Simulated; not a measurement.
# PH (triplet): correlated methods under varied settings at distance P1–H2 = 2.604 Å

What do other methods and options give for PH (triplet) at this geometry, and how long do they take?

Program: an electronic-structure code, Gaussian basis. Level of theory: the settings change from run to run. These are calculated values, not measurements.

19 further runs of the same task are left out: 1 for a known fault of the program, 16 that didn't finish, 2 set aside as unsound or not needed.

### Step 1. The geometry

The geometry derives from a PBE0/def2-TZVP stationary point (not a proven minimum). One bond is set to the value named and the two fragments are kept rigid.

2 atoms, charge 0, spin multiplicity 3.

Atoms are counted from 1 here; the program's logs count them from 0.

No contacts short enough for the rule that draws bonds.

Coordinates:

```
P     0.0000    0.0000    0.0000
H     0.0000    0.0000    2.6040
```

### Step 2. BCCD on ROHF/6-31G*

The input, in.yaml:

```yaml
crystal:
  periodic: [false, false, false]
  atoms:
    - {symbol: P, position_ang: [0.000000, 0.000000, 0.000000]}
    - {symbol: H, position_ang: [0.000000, 0.000000, 2.604000]}
basis:
  gaussian: {orbitals: "6-31G*"}
magnetization: {spin_polarized: false, initial_magnetization: 2}
correlation: {method: bccd, electrons: outside_noble_gas, diis_vectors: 4}
accuracy: high
scf: {lower_state_search: off}
```

Command:

```sh
dft run in.yaml --threads 1 --pin off --events-out ev --progress --plain --max-ram 2393MiB
```

Output:

```text
Functional definition: HF
  name "HF"
  cite "Fock, Z. Phys. 61, 126 (1930) doi:10.1007/BF01340294"
  parent pbe
  exchange = exact_x
  correlation = 0
these checks for a lower state are left out or cut short: stability, starts, cluster_reference, orbital_swaps, neighbouring_geometries, increment
312 factors; integrals over basis functions are off by at most 3.8e-9 eV
mean field evaluation 1: about -9281.9289 eV, gradient 5.4e0 eV
mean field evaluation 2: about -9281.9289 eV, gradient 5.4e0 eV
mean field evaluation 4: about -9282.2524 eV, gradient 6.8e-1 eV
mean field evaluation 8: about -9282.2573 eV, gradient 4.3e-4 eV
mean field -9282.25729874 eV, -341.1166639888 hartree, gradient 3.7e-8 eV, S^2 2.000000; 0 other end points of the search recorded, 0 dependent functions left out
5 core orbitals not correlated: weight in the atoms' cores, before any rotation towards them, 1.000 or more for the frozen orbitals, at most 0.000 for the correlated occupied ones
reference -9282.25729874 eV, -341.1166639888 hartree; 4, 2 occupied and 12, 14 virtual orbitals, 312 factors
second order -2.49854678 eV of doubles, -0.08415811 eV of singles
cycle   1  -3.16626322 eV  change   -8.3e-1 eV  update   1.3e-1
cycle   2  -3.85175987 eV  change   -6.9e-1 eV  update   8.4e-2
cycle   3  -3.98774745 eV  change   -1.4e-1 eV  update   4.9e-2
cycle   4  -4.00084799 eV  change   -1.3e-2 eV  update   3.9e-2
cycle   5  -4.19361570 eV  change   -1.9e-1 eV  update   3.4e-2
cycle   6  -4.05783953 eV  change    1.4e-1 eV  update   2.0e-2
cycle   7  -4.16467093 eV  change   -1.1e-1 eV  update   2.4e-2
cycle   8  -4.14498009 eV  change    2.0e-2 eV  update   1.2e-2
cycle   9  -4.14976654 eV  change   -4.8e-3 eV  update   9.9e-3
cycle  10  -4.15318528 eV  change   -3.4e-3 eV  update   7.5e-3
cycle  11  -4.14556685 eV  change    7.6e-3 eV  update   4.2e-3
cycle  12  -4.14209779 eV  change    3.5e-3 eV  update   1.9e-3
cycle  13  -4.14149538 eV  change    6.0e-4 eV  update   1.4e-3
cycle  14  -4.14216398 eV  change   -6.7e-4 eV  update   4.6e-4
cycle  15  -4.14241016 eV  change   -2.5e-4 eV  update   1.6e-4
cycle  16  -4.14257776 eV  change   -1.7e-4 eV  update   6.5e-5
cycle  17  -4.14261075 eV  change   -3.3e-5 eV  update   2.3e-5
cycle  18  -4.14260712 eV  change    3.6e-6 eV  update   1.1e-5
cycle  19  -4.14259567 eV  change    1.1e-5 eV  update   5.0e-6
cycle  20  -4.14259103 eV  change    4.6e-6 eV  update   1.8e-6
cycle  21  -4.14258877 eV  change    2.3e-6 eV  update   8.0e-7
cycle  22  -4.14258877 eV  change    3.0e-9 eV  update   3.4e-7
cycle  23  -4.14258862 eV  change    1.5e-7 eV  update   1.5e-7
cycle  24  -4.14258830 eV  change    3.2e-7 eV  update   7.3e-8
cycle  25  -4.14258591 eV  change    2.4e-6 eV  update   1.3e-7
cycle  26  -4.14258549 eV  change    4.2e-7 eV  update   1.1e-7
cycle  27  -4.14258535 eV  change    1.3e-7 eV  update   6.5e-8
cycle  28  -4.14258535 eV  change    2.7e-9 eV  update   2.8e-8
cycle  29  -4.14258533 eV  change    2.1e-8 eV  update   1.3e-8
cycle  30  -4.14258533 eV  change    3.4e-9 eV  update   2.9e-9
cycle  31  -4.14258533 eV  change   6.2e-10 eV  update   1.2e-9
cycle  32  -4.14258533 eV  change  -6.4e-10 eV  update  8.9e-10
cycle  33  -4.14258533 eV  change  -5.0e-10 eV  update  6.4e-10
cycle  34  -4.14258533 eV  change   5.4e-10 eV  update  3.7e-10
WARN: these amplitudes may be one of several solutions (largest doubles amplitude 0.19, level shift 1.87 eV)
Total energy: -9286.39988407 eV, -341.2689011917 hartree
Checks for a lower state left out: stability, starts, cluster_reference, orbital_swaps, neighbouring_geometries, increment
```

It took 1.3 s on 1 thread of Intel Xeon at 2.50GHz, shared host.

From the report: correlation -4.1426 eV; largest double amplitude 0.19. The report flags that the cluster equations may have other roots.

### Step 3. CCSD(T)/aug-cc-pVDZ

The input, in.yaml:

```yaml
crystal:
  periodic: [false, false, false]
  atoms:
    - {symbol: P, position_ang: [0.000000, 0.000000, 0.000000]}
    - {symbol: H, position_ang: [0.000000, 0.000000, 2.604000]}
basis:
  gaussian: {orbitals: aug-cc-pVDZ}
magnetization: {spin_polarized: true, initial_magnetization: 2}
hamiltonian: {xc: {name: r2SCAN}}
correlation: {method: ccsd_t, electrons: outside_noble_gas, diis_vectors: 12}
```

Launched as before.

Output:

```text
Functional definition: r2SCAN
  name "r2SCAN"
  cite "Furness, Kaplan, Ning, Perdew & Sun, J. Phys. Chem. Lett. 11, 8208 (2020) doi:10.1021/acs.jpclett.0c02405"
  cite "Furness, Kaplan, Ning, Perdew & Sun, J. Phys. Chem. Lett. 11, 9248 (2020) doi:10.1021/acs.jpclett.0c03077"
  parent r2scan
  parameter k0 = 0.174
  parameter k1 = 0.065
  parameter a1 = 4.9479
  exchange = r2scan_x(k0 = k0, k1 = k1, a1 = a1)
  correlation = r2scan_c
363 factors; integrals over basis functions are off by at most 8.1e-4 eV
mean field evaluation 1: about -9298.6993 eV, gradient 5.5e0 eV
mean field evaluation 2: about -9298.6997 eV, gradient 5.5e0 eV
mean field evaluation 4: about -9299.1996 eV, gradient 1.4e0 eV
mean field evaluation 8: about -9299.0323 eV, gradient 1.3e0 eV
mean field evaluation 16: about -9299.5973 eV, gradient 6.7e-5 eV
mean field evaluation 32: about -9299.5973 eV, gradient 8.6e-6 eV
mean field -9299.59728329 eV, -341.7538966673 hartree, gradient 1.3e-6 eV, S^2 2.639625; 3 other end points of the search recorded, 0 dependent functions left out
5 core orbitals not correlated: weight in the atoms' cores, before any rotation towards them, 1.000 or more for the frozen orbitals, at most 0.000 for the correlated occupied ones
reference -9284.53699733 eV, -341.2004413668 hartree; 4, 2 occupied and 27, 29 virtual orbitals, 363 factors
second order -2.09410126 eV of doubles, -0.13925105 eV of singles
cycle   1  -2.62917219 eV  change   -3.9e-1 eV  update   5.2e-2
cycle   2  -2.76428920 eV  change   -1.4e-1 eV  update   2.0e-2
cycle   3  -2.77529749 eV  change   -1.1e-2 eV  update   1.1e-2
cycle   4  -2.78536729 eV  change   -1.0e-2 eV  update   9.5e-3
cycle   5  -2.79870521 eV  change   -1.3e-2 eV  update   8.1e-3
cycle   6  -2.80662008 eV  change   -7.9e-3 eV  update   4.8e-3
cycle   7  -2.80976417 eV  change   -3.1e-3 eV  update   2.4e-3
cycle   8  -2.81078815 eV  change   -1.0e-3 eV  update   1.7e-3
cycle   9  -2.81135526 eV  change   -5.7e-4 eV  update   1.2e-3
cycle  10  -2.81230739 eV  change   -9.5e-4 eV  update   6.2e-4
cycle  11  -2.81246153 eV  change   -1.5e-4 eV  update   2.3e-4
cycle  12  -2.81234746 eV  change    1.1e-4 eV  update   7.8e-5
cycle  13  -2.81239380 eV  change   -4.6e-5 eV  update   2.6e-5
cycle  14  -2.81239263 eV  change    1.2e-6 eV  update   8.4e-6
cycle  15  -2.81239566 eV  change   -3.0e-6 eV  update   3.3e-6
perturbative correction -0.09054364 eV, -0.0033274173 hartree
Total energy: -9287.43993663 eV, -341.3071224182 hartree
```

Run time: 6.5 s. Hardware: 1 thread of Intel Xeon at 2.50GHz, shared host.

From the report: ⟨S²⟩ of the determinant 2.640 (pure triplet: 2.00); correlation -2.9029 eV; T1 0.008; largest double amplitude 0.11. The determinant is far from a pure spin state, so its energy mixes those of several spin states (harmless only where they are near-degenerate, as at dissociation). The orbitals are Kohn-Sham ones, so correlation energy and T1 don't compare with those on Hartree-Fock orbitals.

### Step 4. BCCD on ROHF/def2-SVP

The input, in.yaml:

```yaml
crystal:
  periodic: [false, false, false]
  atoms:
    - {symbol: P, position_ang: [0.000000, 0.000000, 0.000000]}
    - {symbol: H, position_ang: [0.000000, 0.000000, 2.604000]}
basis:
  gaussian: {orbitals: def2-SVP}
magnetization: {spin_polarized: false, initial_magnetization: 2}
correlation: {method: bccd, electrons: all}
scf: {omitted_lower_state_checks: [cluster_reference]}
```

Launched as before.

Output:

```text
Functional definition: HF
  name "HF"
  cite "Fock, Z. Phys. 61, 126 (1930) doi:10.1007/BF01340294"
  parent pbe
  exchange = exact_x
  correlation = 0
these checks for a lower state are left out or cut short: cluster_reference
212 factors; integrals over basis functions are off by at most 3.4e-4 eV
mean field evaluation 1: about -9279.4814 eV, gradient 6.5e0 eV
mean field evaluation 2: about -9279.4822 eV, gradient 6.5e0 eV
mean field evaluation 4: about -9279.8197 eV, gradient 6.1e-1 eV
mean field evaluation 8: about -9279.8232 eV, gradient 1.6e-6 eV
mean field evaluation 16: about -9279.1539 eV, gradient 2.1e-2 eV
mean field evaluation 32: about -9279.1242 eV, gradient 2.6e0 eV
mean field -9279.82324364 eV, -341.0272141137 hartree, gradient 1.5e-6 eV, S^2 2.000000; 3 other end points of the search recorded, 0 dependent functions left out
reference -9279.82324364 eV, -341.0272141137 hartree; 9, 7 occupied and 14, 16 virtual orbitals, 212 factors
second order -2.89333933 eV of doubles, -0.08988202 eV of singles
cycle   1  -3.57760442 eV  change   -7.9e-1 eV  update   1.2e-1
cycle   2  -4.20948978 eV  change   -6.3e-1 eV  update   8.0e-2
cycle   3  -4.31800239 eV  change   -1.1e-1 eV  update   4.8e-2
cycle   4  -4.33234102 eV  change   -1.4e-2 eV  update   3.9e-2
cycle   5  -4.52780205 eV  change   -2.0e-1 eV  update   3.4e-2
cycle   6  -4.41710187 eV  change    1.1e-1 eV  update   2.1e-2
cycle   7  -4.43860952 eV  change   -2.2e-2 eV  update   2.2e-2
cycle   8  -4.46359834 eV  change   -2.5e-2 eV  update   1.7e-2
cycle   9  -4.45286760 eV  change    1.1e-2 eV  update   9.6e-3
cycle  10  -4.47132403 eV  change   -1.8e-2 eV  update   1.0e-2
cycle  11  -4.47619204 eV  change   -4.9e-3 eV  update   6.1e-3
cycle  12  -4.47205292 eV  change    4.1e-3 eV  update   2.1e-3
cycle  13  -4.47028651 eV  change    1.8e-3 eV  update   1.2e-3
cycle  14  -4.47091230 eV  change   -6.3e-4 eV  update   7.3e-4
cycle  15  -4.47091298 eV  change   -6.8e-7 eV  update   2.1e-4
cycle  16  -4.47086514 eV  change    4.8e-5 eV  update   1.3e-4
cycle  17  -4.47086239 eV  change    2.7e-6 eV  update   2.7e-5
cycle  18  -4.47086657 eV  change   -4.2e-6 eV  update   7.0e-6
WARN: these amplitudes may be one of several solutions (largest doubles amplitude 0.18, level shift 1.41 eV)
Total energy: -9284.29411021 eV, -341.1915154296 hartree
Checks for a lower state left out: cluster_reference
```

Wall time 2.2 s (1 thread of Intel Xeon at 2.50GHz, shared host).

From the report: correlation -4.4709 eV; largest double amplitude 0.18. The report flags that the cluster equations may have other roots.

### Step 5. CASSCF(4,10)/cc-pVDZ

The input, in.yaml:

```yaml
crystal:
  periodic: [false, false, false]
  atoms:
    - {symbol: P, position_ang: [0.000000, 0.000000, 0.000000]}
    - {symbol: H, position_ang: [0.000000, 0.000000, 2.604000]}
basis:
  gaussian: {orbitals: cc-pVDZ}
magnetization: {spin_polarized: false, initial_magnetization: 2}
correlation: {active_space: {window: {electrons: 4, orbitals: 10}, states: [{multiplicity: 3, weights: [1, 1]}, {multiplicity: 5, weights: [1]}]}}
accuracy: high
```

Same command.

Output:

```text
Functional definition: HF
  name "HF"
  cite "Fock, Z. Phys. 61, 126 (1930) doi:10.1007/BF01340294"
  parent pbe
  exchange = exact_x
  correlation = 0
399 factors; integrals over basis functions are off by at most 3.0e-9 eV
mean field evaluation 1: about -9282.5122 eV, gradient 6.3e0 eV
mean field evaluation 2: about -9282.5128 eV, gradient 6.2e0 eV
mean field evaluation 4: about -9282.8627 eV, gradient 6.7e-1 eV
mean field evaluation 8: about -9282.8685 eV, gradient 9.4e-4 eV
mean field evaluation 16: about -9279.7559 eV, gradient 7.7e0 eV
mean field evaluation 32: about -9282.2267 eV, gradient 4.7e-2 eV
mean field evaluation 64: about -9282.2249 eV, gradient 1.9e-8 eV
mean field -9282.86849845 eV, -341.1391251637 hartree, gradient 1.6e-8 eV, S^2 2.000000; 5 other end points of the search recorded, 0 dependent functions left out
reference -9282.86849845 eV, -341.1391251637 hartree; 9, 7 occupied and 14, 16 virtual orbitals, 399 factors
state -9285.48163738 eV, -341.2351562482 hartree
state -9283.26313036 eV, -341.1536276188 hartree
state -9284.86005957 eV, -341.2123136849 hartree
1 active orbitals were swapped for others, from the solution at -9284.53369975 eV, -341.2003201829 hartree to that at -9284.53494243 eV, -341.2003658507 hartree; typed "places" are swapped only where nearly empty or full, and so, without "given_window_search", are "orbital_numbers", "shells" and a window whose orbitals a file names under [Active]
Total energy: -9284.53494243 eV, -341.2003658507 hartree
```

It took 27 s on 1 thread of Intel Xeon at 2.50GHz, shared host.

From the report: 2,025 determinants; active occupations (of the averaged states) 1.18, 1.10, 0.99, 0.70, 0.01, 0.01, 0.00, 0.00, 0.00, 0.00.

### Step 6. CCSDT(Q) on UHF/def2-SVPD

The input, in.yaml:

```yaml
crystal:
  periodic: [false, false, false]
  atoms:
    - {symbol: P, position_ang: [0.000000, 0.000000, 0.000000]}
    - {symbol: H, position_ang: [0.000000, 0.000000, 2.604000]}
basis:
  gaussian: {orbitals: def2-SVPD}
magnetization: {spin_polarized: true, initial_magnetization: 2}
correlation: {method: ccsdt_q, electrons: outside_noble_gas}
output: {forces: true}
```

The command is unchanged.

Output:

```text
Functional definition: HF
  name "HF"
  cite "Fock, Z. Phys. 61, 126 (1930) doi:10.1007/BF01340294"
  parent pbe
  exchange = exact_x
  correlation = 0
461 factors; integrals over basis functions are off by at most 1.9e-7 eV
mean field evaluation 1: about -9279.6643 eV, gradient 5.9e0 eV
mean field evaluation 2: about -9279.6644 eV, gradient 5.9e0 eV
mean field evaluation 4: about -9280.3530 eV, gradient 2.6e0 eV
mean field evaluation 8: about -9279.9889 eV, gradient 1.7e-1 eV
mean field evaluation 16: about -9281.8208 eV, gradient 7.9e-7 eV
mean field evaluation 32: about -9279.9884 eV, gradient 1.7e-1 eV
mean field evaluation 64: about -9280.5228 eV, gradient 5.7e-6 eV
mean field evaluation 96: about -9281.0486 eV, gradient 1.3e0 eV
mean field evaluation 128: about -9278.8840 eV, gradient 2.8e0 eV
mean field evaluation 160: about -9279.1599 eV, gradient 3.4e-4 eV
mean field evaluation 192: about -9280.5228 eV, gradient 3.6e-3 eV
mean field evaluation 224: about -9278.9131 eV, gradient 5.0e-3 eV
mean field evaluation 256: about -9279.3130 eV, gradient 1.6e-1 eV
mean field evaluation 288: about -9273.5957 eV, gradient 9.6e0 eV
mean field evaluation 320: about -9279.4411 eV, gradient 2.4e0 eV
mean field evaluation 352: about -9277.1090 eV, gradient 5.9e-1 eV
mean field evaluation 384: about -9272.4120 eV, gradient 2.6e0 eV
mean field evaluation 416: about -9279.9885 eV, gradient 2.3e-4 eV
mean field -9281.82075693 eV, -341.1006213730 hartree, gradient 8.2e-7 eV, S^2 2.879355; 10 other end points of the search recorded, 0 dependent functions left out
determinant -9281.82075693 eV, -341.1006213730 hartree, with singles and doubles -9284.32603985 eV, -341.1926888222 hartree
determinant -9281.07833410 eV, -341.0733378374 hartree, with singles and doubles -9283.66825816 eV, -341.1685157909 hartree
determinant -9280.52281066 eV, -341.0529227276 hartree, with singles and doubles -9282.95464680 eV, -341.1422910573 hartree
determinant -9279.31387076 eV, -341.0084950056 hartree, with singles and doubles -9282.09897529 eV, -341.1108457094 hartree
determinant -9279.15986027 eV, -341.0028352246 hartree, with singles and doubles -9282.02985229 eV, -341.1083054858 hartree
determinant -9278.91311356 eV, -340.9937674500 hartree, with singles and doubles -9281.72155193 eV, -341.0969756565 hartree
determinant -9279.98846324 eV, -341.0332858221 hartree, with singles and doubles -9284.23211474 eV, -341.1892371382 hartree
5 core orbitals not correlated: weight in the atoms' cores, before any rotation towards them, 1.000 or more for the frozen orbitals, at most 0.000 for the correlated occupied ones
reference -9281.82075693 eV, -341.1006213730 hartree; 4, 2 occupied and 23, 25 virtual orbitals, 461 factors
second order -1.92049183 eV of doubles, -0.00000000 eV of singles
cycle   1  -2.32144344 eV  change   -4.0e-1 eV  update   5.3e-2
cycle   2  -2.50315279 eV  change   -1.8e-1 eV  update   2.4e-2
cycle   3  -2.52862244 eV  change   -2.5e-2 eV  update   1.5e-2
cycle   4  -2.54829688 eV  change   -2.0e-2 eV  update   1.3e-2
cycle   5  -2.57192712 eV  change   -2.4e-2 eV  update   1.1e-2
cycle   6  -2.60006507 eV  change   -2.8e-2 eV  update   8.5e-3
cycle   7  -2.62585647 eV  change   -2.6e-2 eV  update   7.1e-3
cycle   8  -2.63165191 eV  change   -5.8e-3 eV  update   6.1e-3
cycle   9  -2.64091213 eV  change   -9.3e-3 eV  update   5.6e-3
cycle  10  -2.66334263 eV  change   -2.2e-2 eV  update   5.0e-3
cycle  11  -2.68473622 eV  change   -2.1e-2 eV  update   3.6e-3
cycle  12  -2.68709789 eV  change   -2.4e-3 eV  update   2.1e-3
cycle  13  -2.69151335 eV  change   -4.4e-3 eV  update   9.6e-4
cycle  14  -2.69165931 eV  change   -1.5e-4 eV  update   4.6e-4
cycle  15  -2.69221293 eV  change   -5.5e-4 eV  update   2.5e-4
cycle  16  -2.69225563 eV  change   -4.3e-5 eV  update   1.4e-4
cycle  17  -2.69223887 eV  change    1.7e-5 eV  update   7.4e-5
cycle  18  -2.69227676 eV  change   -3.8e-5 eV  update   3.8e-5
cycle  19  -2.69227306 eV  change    3.7e-6 eV  update   1.6e-5
cycle  20  -2.69227308 eV  change   -1.7e-8 eV  update   5.5e-6
cycle  21  -2.69227374 eV  change   -6.6e-7 eV  update   2.2e-6
cycle  22  -2.69227452 eV  change   -7.7e-7 eV  update   1.3e-6
cycle  23  -2.69227659 eV  change   -2.1e-6 eV  update   8.2e-7
cycle  24  -2.69227814 eV  change   -1.5e-6 eV  update   5.4e-7
cycle  25  -2.69227845 eV  change   -3.0e-7 eV  update   3.5e-7
cycle  26  -2.69227823 eV  change    2.2e-7 eV  update   2.6e-7
cycle  27  -2.69227753 eV  change    6.9e-7 eV  update   1.7e-7
cycle  28  -2.69227737 eV  change    1.6e-7 eV  update   1.2e-7
cycle  29  -2.69227725 eV  change    1.2e-7 eV  update   9.5e-8
cycle  30  -2.69227710 eV  change    1.5e-7 eV  update   7.4e-8
perturbative correction -0.00834937 eV, -0.0003068337 hartree
the calculation of the forces begins
Total energy: -9284.52138340 eV, -341.1998675653 hartree
Atom 0 at     0.000000     0.000000     0.000000 Å, force    -0.000000     0.000000     1.039627 eV/Å
Atom 1 at     0.000000     0.000000     2.604000 Å, force     0.000000    -0.000000    -1.039627 eV/Å
Dipole moment:    -0.000000    -0.000000    -0.092849 e Å
```

It took 49 s on 1 thread of Intel Xeon at 2.50GHz, shared host.

From the report: ⟨S²⟩ of the determinant 2.879 (pure triplet: 2.00); correlation -2.7006 eV; T1 0.068; largest double amplitude 0.30. The determinant is far from a pure spin state, so its energy mixes those of several spin states (harmless only where they are near-degenerate, as at dissociation).

### Step 7. HF/def2-mTZVP

The input, in.yaml:

```yaml
crystal:
  periodic: [false, false, false]
  atoms:
    - {symbol: P, position_ang: [0.000000, 0.000000, 0.000000]}
    - {symbol: H, position_ang: [0.000000, 0.000000, 2.604000]}
basis:
  gaussian: {orbitals: def2-mTZVP}
magnetization: {spin_polarized: false, initial_magnetization: 2}
hamiltonian: {xc: hf}
scf: {lower_state_search: off}
output: {forces: true, orbitals: {seedname: orbitals}}
```

Same command.

Output:

```text
Functional definition: HF
  name "HF"
  cite "Fock, Z. Phys. 61, 126 (1930) doi:10.1007/BF01340294"
  parent pbe
  exchange = exact_x
  correlation = 0
these checks for a lower state are left out or cut short: stability, starts, cluster_reference, orbital_swaps, neighbouring_geometries, increment
210 factors; integrals over basis functions are off by at most 2.6e-4 eV
mean field evaluation 1: about -9282.4700 eV, gradient 6.0e0 eV
mean field evaluation 2: about -9282.4702 eV, gradient 6.0e0 eV
mean field evaluation 4: about -9282.8675 eV, gradient 7.2e-1 eV
mean field evaluation 8: about -9282.8732 eV, gradient 2.3e-4 eV
mean field -9282.87318743 eV, -341.1392974808 hartree, gradient 1.4e-6 eV, S^2 2.000000; 0 other end points of the search recorded, 0 dependent functions left out
the calculation of the forces begins
reference -9282.87318743 eV, -341.1392974808 hartree; 9, 7 occupied and 16, 18 virtual orbitals, 210 factors
Total energy: -9282.87318743 eV, -341.1392974808 hartree
Atom 0 at     0.000000     0.000000     0.000000 Å, force    -0.000000    -0.000000     2.913375 eV/Å
Atom 1 at     0.000000     0.000000     2.604000 Å, force    -0.000000     0.000000    -2.913375 eV/Å
Dipole moment:    -0.000000     0.000000    -0.411076 e Å
Checks for a lower state left out: stability, starts, cluster_reference, orbital_swaps, neighbouring_geometries, increment
```

Run time: 0.4 s. Hardware: 1 thread of Intel Xeon at 2.50GHz, shared host.

(Part 1 of 2 ends here.)
